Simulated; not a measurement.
**BH₂+ (triplet): one geometry, many settings at angle H2–B1–H3 = 121.0°**

Aim: run BH₂+ (triplet) at one geometry under a spread of methods and options, and see what each costs and gives.

Method: the settings change from run to run; program: unnamed code, Gaussian basis.

12 further runs of the same task are left out: 2 for a known fault of the program, 7 that didn't finish, 3 set aside as unsound or not needed.

## (1) What is computed

The geometry derives from a PBE0/def2-TZVP stationary point (not a proven minimum). One angle is set to the value named; bond lengths are kept.

3 atoms, charge 1, spin multiplicity 3.

Atoms are counted from 1 here; the program's logs count them from 0.

Bond lengths: B1–H2 1.291 Å, B1–H3 1.291 Å. Angles: H2–B1–H3 121.0°.

## (2) HF/cc-pVDZ

in.yaml

```yaml
crystal:
  periodic: [false, false, false]
  atoms:
    - {symbol: B, position_ang: [0.000000, 0.000000, -0.099901]}
    - {symbol: H, position_ang: [0.000000, 1.123526, 0.535760]}
    - {symbol: H, position_ang: [0.000000, -1.123526, 0.535760]}
basis:
  gaussian: {orbitals: cc-pVDZ}
total_charge: 1
magnetization: {spin_polarized: false, initial_magnetization: 2}
hamiltonian: {xc: hf}
accuracy: high
output: {orbitals: {seedname: orbitals}}
```

The run is started by

```
dft run in.yaml --threads 1 --pin off --events-out ev --progress --plain --max-ram 2393MiB
```

The program printed:

```text
Functional definition: HF
  name "HF"
  cite "Fock, Z. Phys. 61, 126 (1930) doi:10.1007/BF01340294"
  parent pbe
  exchange = exact_x
  correlation = 0
465 factors; integrals over basis functions are off by at most 3.3e-9 eV
mean field evaluation 1: about -687.8027 eV, gradient 6.9e0 eV
mean field evaluation 2: about -687.8030 eV, gradient 6.9e0 eV
mean field evaluation 4: about -688.3203 eV, gradient 5.5e-1 eV
mean field evaluation 8: about -688.3275 eV, gradient 6.5e-4 eV
mean field evaluation 16: about -688.1384 eV, gradient 3.9e0 eV
mean field evaluation 32: about -686.8628 eV, gradient 8.6e0 eV
mean field -688.32746818 eV, -25.2955678906 hartree, gradient 2.0e-8 eV, S^2 2.000000; 0 other end points of the search recorded, 0 dependent functions left out
reference -688.32746818 eV, -25.2955678906 hartree; 4, 2 occupied and 20, 22 virtual orbitals, 465 factors
Total energy: -688.32746818 eV, -25.2955678906 hartree
```

Wall time 0.09 s (1 thread of Arm Neoverse V2, shared host).

## (3) BCCD on UHF/cc-pVTZ

in.yaml

```yaml
crystal:
  periodic: [false, false, false]
  atoms:
    - {symbol: B, position_ang: [0.000000, 0.000000, -0.099901]}
    - {symbol: H, position_ang: [0.000000, 1.123526, 0.535760]}
    - {symbol: H, position_ang: [0.000000, -1.123526, 0.535760]}
basis:
  gaussian: {orbitals: cc-pVTZ}
total_charge: 1
magnetization: {spin_polarized: true, initial_magnetization: 2}
correlation: {method: bccd, electrons: valence, diis_vectors: 4}
output: {forces: true}
```

The command is unchanged.

The program printed (excerpt; [...] marks lines left out):

```text
Functional definition: HF
  name "HF"
  cite "Fock, Z. Phys. 61, 126 (1930) doi:10.1007/BF01340294"
  parent pbe
[...]
327 factors; integrals over basis functions are off by at most 8.6e-4 eV
[...]
mean field -688.70543496 eV, -25.3094579135 hartree, gradient 1.2e-6 eV, S^2 2.028519; 3 other end points of the search recorded, 0 dependent functions left out
determinant -688.70543496 eV, -25.3094579135 hartree, with singles and doubles -690.68685069 eV, -25.3822735983 hartree
determinant -686.88268999 eV, -25.2424732715 hartree, with singles and doubles -689.10259486 eV, -25.3240532707 hartree
1 core orbitals not correlated: weight in the atoms' cores, before any rotation towards them, 1.000 or more for the frozen orbitals, at most 0.000 for the correlated occupied ones
reference -688.70543496 eV, -25.3094579135 hartree; 3, 1 occupied and 54, 56 virtual orbitals, 327 factors
second order -1.42911501 eV of doubles, -0.00000000 eV of singles
cycle   1  -1.91388386 eV  change   -1.6e-1 eV  update   1.9e-2
[...]
cycle  10  -1.92400725 eV  change    3.8e-7 eV  update   7.3e-7
[...]
Total energy: -690.62944221 eV, -25.3801638758 hartree
Atom 0 at     0.000000     0.000000    -0.099901 Å, force    -0.000000     0.000000    -2.622341 eV/Å
Atom 1 at     0.000000     1.123526     0.535760 Å, force     0.000000    -0.109718     1.311171 eV/Å
Atom 2 at     0.000000    -1.123526     0.535760 Å, force    -0.000000     0.109718     1.311171 eV/Å
Dipole moment:    -0.000000    -0.000000     0.202835 e Å
```

It took 2.6 s on 1 thread of Arm Neoverse V2, shared host.

From the report: ⟨S²⟩ of the determinant 2.029 (pure triplet: 2.00); correlation -1.9240 eV; largest double amplitude 0.08.

## (4) HF/def2-TZVP

Changes to in.yaml since step 3:

```diff
@@ -7,6 +7,6 @@
 basis:
-  gaussian: {orbitals: cc-pVTZ}
+  gaussian: {orbitals: def2-TZVP}
 total_charge: 1
 magnetization: {spin_polarized: true, initial_magnetization: 2}
-correlation: {method: bccd, electrons: valence, diis_vectors: 4}
-output: {forces: true}
+hamiltonian: {xc: hf}
+output: {orbitals: {seedname: orbitals}}
```

Launched as before.

The program printed:

```text
Functional definition: HF
  name "HF"
  cite "Fock, Z. Phys. 61, 126 (1930) doi:10.1007/BF01340294"
  parent pbe
  exchange = exact_x
  correlation = 0
313 factors; their error is unknown
mean field evaluation 1: about -687.9991 eV, gradient 7.2e0 eV
mean field evaluation 2: about -688.5626 eV, gradient 2.9e0 eV
mean field evaluation 4: about -688.7013 eV, gradient 1.9e-1 eV
mean field evaluation 8: about -688.7069 eV, gradient 6.1e-5 eV
mean field evaluation 16: about -688.2748 eV, gradient 2.1e0 eV
mean field evaluation 32: about -688.7013 eV, gradient 1.9e-1 eV
mean field -688.70686204 eV, -25.3095103578 hartree, gradient 2.2e-5 eV, S^2 2.028444; 0 other end points of the search recorded, 0 dependent functions left out
reference -688.70686204 eV, -25.3095103578 hartree; 4, 2 occupied and 39, 41 virtual orbitals, 313 factors
Total energy: -688.70686204 eV, -25.3095103578 hartree
```

Run time: 0.09 s. Hardware: 1 thread of Arm Neoverse V2, shared host.

From the report: ⟨S²⟩ of the determinant 2.028 (pure triplet: 2.00).

## (5) CASSCF(2,10)/6-31G*

in.yaml

```yaml
crystal:
  periodic: [false, false, false]
  atoms:
    - {symbol: B, position_ang: [0.000000, 0.000000, -0.099901]}
    - {symbol: H, position_ang: [0.000000, 1.123526, 0.535760]}
    - {symbol: H, position_ang: [0.000000, -1.123526, 0.535760]}
basis:
  gaussian: {orbitals: "6-31G*"}
total_charge: 1
magnetization: {spin_polarized: false, initial_magnetization: 2}
correlation: {active_space: {window: {electrons: 2, orbitals: 10}}}
```

Same command.

The program printed:

```text
Functional definition: HF
  name "HF"
  cite "Fock, Z. Phys. 61, 126 (1930) doi:10.1007/BF01340294"
  parent pbe
  exchange = exact_x
  correlation = 0
203 factors; integrals over basis functions are off by at most 7.9e-4 eV
mean field evaluation 1: about -687.6749 eV, gradient 7.0e0 eV
mean field evaluation 2: about -687.6770 eV, gradient 7.0e0 eV
mean field evaluation 4: about -688.1666 eV, gradient 5.7e-1 eV
mean field evaluation 8: about -688.1733 eV, gradient 6.3e-4 eV
mean field evaluation 16: about -686.6843 eV, gradient 8.7e0 eV
mean field -688.17332101 eV, -25.2899030864 hartree, gradient 3.1e-6 eV, S^2 2.000000; 2 other end points of the search recorded, 0 dependent functions left out
reference -688.17332101 eV, -25.2899030864 hartree; 4, 2 occupied and 15, 17 virtual orbitals, 203 factors
state -688.28735050 eV, -25.2940935930 hartree
Total energy: -688.28735050 eV, -25.2940935930 hartree
```

It took 1.5 s on 1 thread of Arm Neoverse V2, shared host.

From the report: 100 determinants; active occupations 1.00, 1.00, 0.00, 0.00, 0.00, 0.00, 0.00, 0.00, 0.00, 0.00.

## (6) CCSDT on ROHF/def2-SVP

Changes to in.yaml since step 5:

```diff
@@ -7,5 +7,7 @@
 basis:
-  gaussian: {orbitals: "6-31G*"}
+  gaussian: {orbitals: def2-SVP}
 total_charge: 1
 magnetization: {spin_polarized: false, initial_magnetization: 2}
-correlation: {active_space: {window: {electrons: 2, orbitals: 10}}}
+correlation: {method: ccsdt, electrons: outside_noble_gas}
+accuracy: high
+scf: {lower_state_search: full}
```

Same command.

The program printed (excerpt; [...] marks lines left out):

```text
Functional definition: HF
  name "HF"
  cite "Fock, Z. Phys. 61, 126 (1930) doi:10.1007/BF01340294"
  parent pbe
[...]
474 factors; integrals over basis functions are off by at most 3.2e-9 eV
[...]
mean field -687.67261794 eV, -25.2715025882 hartree, gradient 2.5e-8 eV, S^2 2.000000; 9 other end points of the search recorded, 0 dependent functions left out
determinant -687.67261794 eV, -25.2715025882 hartree, with singles and doubles -689.60917419 eV, -25.3426697174 hartree
determinant -685.99472005 eV, -25.2098409778 hartree, with singles and doubles -687.99962968 eV, -25.2835200480 hartree
1 core orbitals not correlated: weight in the atoms' cores, before any rotation towards them, 1.000 or more for the frozen orbitals, at most 0.000 for the correlated occupied ones
reference -687.67261794 eV, -25.2715025882 hartree; 3, 1 occupied and 20, 22 virtual orbitals, 474 factors
second order -1.31264585 eV of doubles, -0.11984962 eV of singles
cycle   1  -1.75048360 eV  change   -3.1e-1 eV  update   4.8e-2
[...]
cycle  20  -1.95270879 eV  change   5.4e-11 eV  update  2.1e-10
Total energy: -689.62532674 eV, -25.3432633127 hartree
```

Wall time 1 s (1 thread of Arm Neoverse V2, shared host).

From the report: correlation -1.9527 eV; T1 0.027; largest double amplitude 0.10.

## (7) CCSD on UHF/def2-TZVP

in.yaml

```yaml
crystal:
  periodic: [false, false, false]
  atoms:
    - {symbol: B, position_ang: [0.000000, 0.000000, -0.099901]}
    - {symbol: H, position_ang: [0.000000, 1.123526, 0.535760]}
    - {symbol: H, position_ang: [0.000000, -1.123526, 0.535760]}
basis:
  gaussian: {orbitals: def2-TZVP, point_charges: [{charge: 0.50, position_ang: [3.560, -0.657, 0.175]}]}
total_charge: 1
magnetization: {spin_polarized: true, initial_magnetization: 2}
hamiltonian: {pseudopotentials: {relativity: scalar}}
correlation: {method: ccsd, electrons: outside_noble_gas}
output: {forces: true}
```

Launched as before.

The program printed (excerpt; [...] marks lines left out):

```text
Functional definition: HF
  name "HF"
  cite "Fock, Z. Phys. 61, 126 (1930) doi:10.1007/BF01340294"
  parent pbe
[...]
296 factors; integrals over basis functions are off by at most 9.9e-4 eV
[...]
mean field -686.93519032 eV, -25.2444026229 hartree, gradient 3.4e-6 eV, S^2 2.028405; 3 other end points of the search recorded, 0 dependent functions left out
determinant -686.93519032 eV, -25.2444026229 hartree, with singles and doubles -688.85062285 eV, -25.3147934700 hartree
determinant -685.22767139 eV, -25.1816524595 hartree, with singles and doubles -687.38292445 eV, -25.2608565486 hartree
1 core orbitals not correlated: weight in the atoms' cores, before any rotation towards them, 1.000 or more for the frozen orbitals, at most 0.000 for the correlated occupied ones
reference -686.93519032 eV, -25.2444026229 hartree; 3, 1 occupied and 39, 41 virtual orbitals, 296 factors
second order -1.36870696 eV of doubles, -0.00000000 eV of singles
cycle   1  -1.86763740 eV  change   -1.4e-1 eV  update   1.8e-2
[...]
cycle  14  -1.88176471 eV  change   -1.9e-7 eV  update   3.4e-7
[...]
Total energy: -688.81695503 eV, -25.3135562004 hartree
Relativity: scalar
Atom 0 at     0.000000     0.000000    -0.099901 Å, force    -0.230324    -0.064710    -2.665484 eV/Å
Atom 1 at     0.000000     1.123526     0.535760 Å, force    -0.121996     0.038250     1.366542 eV/Å
Atom 2 at     0.000000    -1.123526     0.535760 Å, force    -0.151637     0.110112     1.308886 eV/Å
Dipole moment:    -0.066515     0.021930     0.201835 e Å
```

Run time: 1 s. Hardware: 1 thread of Arm Neoverse V2, shared host.

From the report: ⟨S²⟩ of the determinant 2.028 (pure triplet: 2.00); correlation -1.8818 eV; T1 0.020; largest double amplitude 0.08.

## (8) CASSCF(4,7)/6-31G

in.yaml

```yaml
crystal:
  periodic: [false, false, false]
  atoms:
    - {symbol: B, position_ang: [0.000000, 0.000000, -0.099901]}
    - {symbol: H, position_ang: [0.000000, 1.123526, 0.535760]}
    - {symbol: H, position_ang: [0.000000, -1.123526, 0.535760]}
basis:
  gaussian: {orbitals: 6-31G}
total_charge: 1
magnetization: {spin_polarized: false, initial_magnetization: 2}
correlation: {active_space: {window: {electrons: 4, orbitals: 7}, states: [{multiplicity: 3, weights: [0.5, 1]}, {multiplicity: 5, weights: [1]}]}}
accuracy: high
output: {forces: true}
```

Same command.

The program printed (excerpt; [...] marks lines left out):

```text
Functional definition: HF
  name "HF"
  cite "Fock, Z. Phys. 61, 126 (1930) doi:10.1007/BF01340294"
  parent pbe
[...]
293 factors; integrals over basis functions are off by at most 2.7e-9 eV
[...]
mean field -687.91792859 eV, -25.2805175881 hartree, gradient 2.9e-8 eV, S^2 2.000000; 4 other end points of the search recorded, 0 dependent functions left out
reference -687.91792859 eV, -25.2805175881 hartree; 4, 2 occupied and 9, 11 virtual orbitals, 293 factors
state -689.05960768 eV, -25.3224735210 hartree
state -687.26822115 eV, -25.2566412800 hartree
state -682.14914627 eV, -25.0685187482 hartree
[...]
Total energy: -685.57886850 eV, -25.1945587155 hartree
Atom 0 at     0.000000     0.000000    -0.099901 Å, force    -0.000000    -0.000000    -2.070692 eV/Å
Atom 1 at     0.000000     1.123526     0.535760 Å, force     0.000000     1.126724     1.035346 eV/Å
Atom 2 at     0.000000    -1.123526     0.535760 Å, force     0.000000    -1.126724     1.035346 eV/Å
Dipole moment:     0.007106     0.000000     0.260237 e Å
```

Run time: 1.3 s. Hardware: 1 thread of Arm Neoverse V2, shared host.

From the report: 441 determinants; active occupations (of the averaged states) 1.56, 1.00, 0.80, 0.61, 0.01, 0.01, 0.00.

## (9) CISDT/def2-mTZVP

in.yaml

```yaml
crystal:
  periodic: [false, false, false]
  atoms:
    - {symbol: B, position_ang: [0.000000, 0.000000, -0.099901]}
    - {symbol: H, position_ang: [0.000000, 1.123526, 0.535760]}
    - {symbol: H, position_ang: [0.000000, -1.123526, 0.535760]}
basis:
  gaussian: {orbitals: def2-mTZVP}
total_charge: 1
magnetization: {spin_polarized: false, initial_magnetization: 2}
correlation: {active_space: {ras: {orbitals: [1, 2, 21], electrons: 4, max_holes: 3, max_particles: 3}, fixed_orbitals: true}}
accuracy: high
scf: {lower_state_search: off}
output: {forces: true}
```

Same command.

The program printed (excerpt; [...] marks lines left out):

```text
Functional definition: HF
  name "HF"
  cite "Fock, Z. Phys. 61, 126 (1930) doi:10.1007/BF01340294"
  parent pbe
[...]
461 factors; integrals over basis functions are off by at most 7.2e-9 eV
[...]
mean field -688.28798412 eV, -25.2941168779 hartree, gradient 2.4e-8 eV, S^2 2.000000; 0 other end points of the search recorded, 0 dependent functions left out
reference -688.28798412 eV, -25.2941168779 hartree; 4, 2 occupied and 21, 23 virtual orbitals, 461 factors
state -690.07846863 eV, -25.3599159702 hartree
[...]
Total energy: -690.07846863 eV, -25.3599159702 hartree
Atom 0 at     0.000000     0.000000    -0.099901 Å, force     0.000000    -0.000000    -2.615446 eV/Å
Atom 1 at     0.000000     1.123526     0.535760 Å, force    -0.000000    -0.132701     1.307723 eV/Å
Atom 2 at     0.000000    -1.123526     0.535760 Å, force     0.000000     0.132701     1.307723 eV/Å
Dipole moment:     0.000000    -0.000000     0.212252 e Å
Checks for a lower state left out: starts, cluster_reference, orbital_swaps, neighbouring_geometries, increment
```

Wall time 0.57 s (1 thread of Arm Neoverse V2, shared host).

From the report: 9,192 determinants.

## (10) CCSDT(Q)/B on ROHF/cc-pVDZ

in.yaml

```yaml
crystal:
  periodic: [false, false, false]
  atoms:
    - {symbol: B, position_ang: [0.000000, 0.000000, -0.099901]}
    - {symbol: H, position_ang: [0.000000, 1.123526, 0.535760]}
    - {symbol: H, position_ang: [0.000000, -1.123526, 0.535760]}
basis:
  gaussian: {orbitals: cc-pVDZ}
total_charge: 1
magnetization: {spin_polarized: false, initial_magnetization: 2}
correlation: {method: ccsdt_q_b, electrons: outside_noble_gas, diis_vectors: 1}
output: {forces: true}
```

Same command.

The program printed:

```text
Functional definition: HF
  name "HF"
  cite "Fock, Z. Phys. 61, 126 (1930) doi:10.1007/BF01340294"
  parent pbe
  exchange = exact_x
  correlation = 0
415 factors; integrals over basis functions are off by at most 1.4e-7 eV
mean field evaluation 1: about -687.8027 eV, gradient 6.9e0 eV
mean field evaluation 2: about -687.8030 eV, gradient 6.9e0 eV
mean field evaluation 4: about -688.3203 eV, gradient 5.5e-1 eV
mean field evaluation 8: about -688.3275 eV, gradient 6.5e-4 eV
mean field evaluation 16: about -686.8621 eV, gradient 8.6e0 eV
mean field evaluation 32: about -686.6004 eV, gradient 3.1e-3 eV
mean field -688.32746817 eV, -25.2955678900 hartree, gradient 6.8e-7 eV, S^2 2.000000; 3 other end points of the search recorded, 0 dependent functions left out
determinant -688.32746817 eV, -25.2955678900 hartree, with singles and doubles -690.27008272 eV, -25.3669576580 hartree
determinant -686.60044317 eV, -25.2321008919 hartree, with singles and doubles -688.62455256 eV, -25.3064855400 hartree
1 core orbitals not correlated: weight in the atoms' cores, before any rotation towards them, 1.000 or more for the frozen orbitals, at most 0.000 for the correlated occupied ones
reference -688.32746817 eV, -25.2955678900 hartree; 3, 1 occupied and 20, 22 virtual orbitals, 415 factors
second order -1.30253573 eV of doubles, -0.12253980 eV of singles
cycle   1  -1.75438208 eV  change   -3.3e-1 eV  update   5.0e-2
cycle   2  -1.94502038 eV  change   -1.9e-1 eV  update   2.3e-2
cycle   3  -1.96243981 eV  change   -1.7e-2 eV  update   7.6e-3
cycle   4  -1.96965444 eV  change   -7.2e-3 eV  update   3.8e-3
cycle   5  -1.96744321 eV  change    2.2e-3 eV  update   1.2e-3
cycle   6  -1.96586205 eV  change    1.6e-3 eV  update   6.2e-4
cycle   7  -1.96527509 eV  change    5.9e-4 eV  update   2.6e-4
cycle   8  -1.96501650 eV  change    2.6e-4 eV  update   1.4e-4
cycle   9  -1.96493157 eV  change    8.5e-5 eV  update   6.7e-5
cycle  10  -1.96490944 eV  change    2.2e-5 eV  update   3.7e-5
cycle  11  -1.96489568 eV  change    1.4e-5 eV  update   2.1e-5
cycle  12  -1.96489274 eV  change    2.9e-6 eV  update   1.2e-5
cycle  13  -1.96489184 eV  change    9.0e-7 eV  update   6.3e-6
cycle  14  -1.96489385 eV  change   -2.0e-6 eV  update   3.3e-6
cycle  15  -1.96489539 eV  change   -1.5e-6 eV  update   1.8e-6
cycle  16  -1.96489677 eV  change   -1.4e-6 eV  update   1.0e-6
cycle  17  -1.96489734 eV  change   -5.8e-7 eV  update   6.1e-7
cycle  18  -1.96489781 eV  change   -4.7e-7 eV  update   3.6e-7
cycle  19  -1.96489782 eV  change   -6.3e-9 eV  update   1.9e-7
cycle  20  -1.96489783 eV  change   -1.3e-8 eV  update   1.1e-7
perturbative correction -0.00037251 eV, -0.0000136896 hartree
the calculation of the forces begins
Total energy: -690.29273851 eV, -25.3677902431 hartree
Atom 0 at     0.000000     0.000000    -0.099901 Å, force     0.000000    -0.000000    -2.841519 eV/Å
Atom 1 at     0.000000     1.123526     0.535760 Å, force    -0.000000     0.109808     1.420759 eV/Å
Atom 2 at     0.000000    -1.123526     0.535760 Å, force     0.000000    -0.109808     1.420759 eV/Å
Dipole moment:     0.000000     0.000000     0.209774 e Å
```

Wall time 3.4 s (1 thread of Arm Neoverse V2, shared host).

From the report: correlation -1.9653 eV; T1 0.028; largest double amplitude 0.10.

## (11) The runs in one table

```csv
level,correlated,functions,energy (eV),time
HF/cc-pVDZ,,24,-688.3275,0.09 s
BCCD on UHF/cc-pVTZ,valence,58,-690.6294,2.6 s
HF/def2-TZVP,,43,-688.7069,0.09 s
"CASSCF(2,10)/6-31G*",,19,-688.2874,1.5 s
CCSDT on ROHF/def2-SVP,outside noble gas,24,-689.6253,1 s
"CCSD on UHF/def2-TZVP (beside a point charge, relativity set)",outside noble gas,43,-688.8170,1 s
"CASSCF(4,7)/6-31G (mean of several states)",,13,-685.5789,1.3 s
CISDT/def2-mTZVP,outside noble gas,25,-690.0785,0.57 s
CCSDT(Q)/B on ROHF/cc-pVDZ,outside noble gas,24,-690.2927,3.4 s
```

## (12) What came out

| quantity | value |
| --- | --- |
| runs | 9 |
| quickest | HF/cc-pVDZ, 0.09 s |
| slowest | CCSDT(Q)/B on ROHF/cc-pVDZ, 3.4 s |

What this shows: Total energies in different bases, with other cores or another treatment of relativity can't be set against each other. CCSDT(Q)/B on ROHF/cc-pVDZ took 38 times as long as HF/cc-pVDZ; the jobs differ in more than the method.
